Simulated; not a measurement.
Property card for TiCu

TiCu:
```xyz
4
Lattice="3.1248 0.0000 0.0000 0.0000 3.1248 0.0000 0.0000 0.0000 5.9176" Properties=species:S:1:pos:R:3 pbc="T T T"
Ti     0.0000     1.5624     2.1040
Ti     1.5624     0.0000     3.8136
Cu     0.0000     1.5624     5.2621
Cu     1.5624     0.0000     0.6555
```

Space group P4/nmm (No. 129); conventional cell a = b = 3.1248 Å, c = 5.9176 Å, α = β = γ = 90.00°.

Method: the unnamed program at the PBE level (PAW). Geometry: relaxed at this level of theory. Other levels are named where they apply.

Cell and energy:

Volume per atom: 14.45 Å³
Density: 6.40 g/cm³
Formation energy from the elements (no fitted shifts): -0.14 eV/atom

Electronic structure:

Electronic character: metallic (no gap)
Density of states at the Fermi level: 0.65 states/eV per atom (mean over ±0.08 eV)

Mechanics:

Bulk modulus (Birch–Murnaghan fit): 132 GPa
Pressure derivative B′: 4.3
Elastic constants (relaxed ions, GPa): C11 = 179, C12 = 107, C13 = 106, C33 = 188, C44 = 86.7, C66 = 89.1
Mechanical stability: stable (all eigenvalues of C positive)
Hill bulk and shear moduli: 132 and 62.5 GPa
Young's modulus: 162 GPa
Poisson's ratio: 0.30
Debye temperature from the elastic constants: 426 K

Phonons:

* **Highest zone-centre frequency**: 298 cm⁻¹
* **Zone-centre stability**: no imaginary mode at Γ

Measured values beside these (the calculation is for a static lattice, so differences also hold thermal and zero-point effects unless the basis says static lattice):

| quantity | measured | PBE | basis and source |
|---|---|---|---|
| ΔH_f (eV/atom) | -0.10 | -0.14 | room temperature; 298 K; as given in Amanda Wang, Ryan Kingsbury, Matthew McDermott et al., Scientific Reports (2021), doi:10.1038/s41598-021-94550-5 |

The workflow started from a Materials Project entry (that database holds measured and hypothetical structures alike); the Crystallography Open Database files this formula in space group No. 129, but the cells were not matched. Whether it is the stable phase at ambient conditions was not checked. Symmetry was held in the PBE relaxation. No spin polarisation was allowed. As this level gives no gap, shear constants depend on the k-mesh and smearing (Fermi–Dirac, 0.1 eV here). As this level gives no gap, phonon frequencies hold no LO–TO term and depend on the k-mesh and smearing (Fermi–Dirac, 0.1 eV here). Axis ratios of metals converge slowly with the k-mesh, so a and c are less sure than the volume. The references are the lowest solids computed at this level, not always the standard phases.

Potentials: the later of the program's two PAW sets.
